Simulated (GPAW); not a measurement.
# PBE/real-space grid (scalar-relativistic datasets) run of SiH3Cl (chlorosilane)

Wanted: the charge distribution of SiH3Cl (chlorosilane). Input form: an ASE script.

The results are computed with GPAW 26.7.0.

1 further run of the same task is left out (set aside as unsound or not needed).

### Step 1. Starting point

SiH3Cl: 5 atoms, total charge 0, spin state singlet. SMILES: `[SiH3]Cl`. Geometry: relaxed at PBE0-D4/def2-TZVP.

Bond lengths: Si1–Cl2 2.054 Å, Si1–H3 1.481 Å, Si1–H4 1.481 Å, Si1–H5 1.481 Å. Angles: Cl2–Si1–H3 108.5°, Cl2–Si1–H4 108.5°, Cl2–Si1–H5 108.5°, H3–Si1–H4 110.4°, H3–Si1–H5 110.4°, H4–Si1–H5 110.4°.

### Step 2. The charge distribution at PBE/real-space grid (scalar-relativistic datasets)

gs_sp.py reads:

```python
import numpy as np
from ase import Atoms
from ase.units import Debye
from gpaw import GPAW

molecule = Atoms(["Si", "Cl", "H", "H", "H"],
    positions=[[ -0.112000,   0.018600,  -0.030900],
               [  1.838300,  -0.513500,   0.329900],
               [ -0.950900,  -0.488300,   1.079100],
               [ -0.534700,  -0.585700,  -1.314900],
               [ -0.190800,   1.495400,  -0.104700]])
molecule.center(vacuum=4.5)

dft = GPAW(mode="fd", maxiter=150, h=0.18, xc="PBE", txt="-")
molecule.calc = dft

energy = molecule.get_potential_energy()
print(f"Energy: {energy:.5f} eV")
forces = molecule.get_forces()
print("Forces (eV/Ang)")
for symbol, f in zip(molecule.symbols, forces):
    print(f'{symbol:2} {f[0]:9.4f} {f[1]:9.4f} {f[2]:9.4f}')
dipole = molecule.get_dipole_moment() / Debye
print(f"Dipole                  {np.linalg.norm(dipole):.3f} D")
homo, lumo = dft.get_homo_lumo()
print(f"HOMO: {homo:.3f} eV")
print(f"LUMO: {lumo:.3f} eV")
print(f"Gap: {lumo - homo:.3f} eV")
```

Launch:

```
$ python gs_sp.py > gs_sp.log
```

Q: Predict the results. Wanted: energy as printed; dipole moment; HOMO energy; LUMO energy; HOMO–LUMO gap; largest force on an atom.

Answer, from the run:

At PBE/real-space grid (scalar-relativistic datasets):

```
                                              quantity        value
energy as printed (from the program's reference atoms)  -18.7704 eV
                                         dipole moment       1.22 D
                                           HOMO energy     -7.70 eV
                                           LUMO energy     -1.20 eV
                                         HOMO–LUMO gap      6.50 eV
                              largest force on an atom   0.386 eV/Å
```

In words: The largest force is 0.39 eV/Å: the shape isn't a stationary point for this species at this level. Experiment gives 1.31 D for the dipole moment (NIST CCCBDB), so the computed value is 0.09 D (7 %) too low.

**Sources of the measured values.**

From NIST CCCBDB, for the gas: dipole moment 1.31 D.

Time and hardware: the GPAW run behind this (5 atoms in its input) took 27 s on one thread of Intel Xeon Platinum 8259CL (Skylake/Cascade Lake). The host was shared with other jobs, which can slow a run.
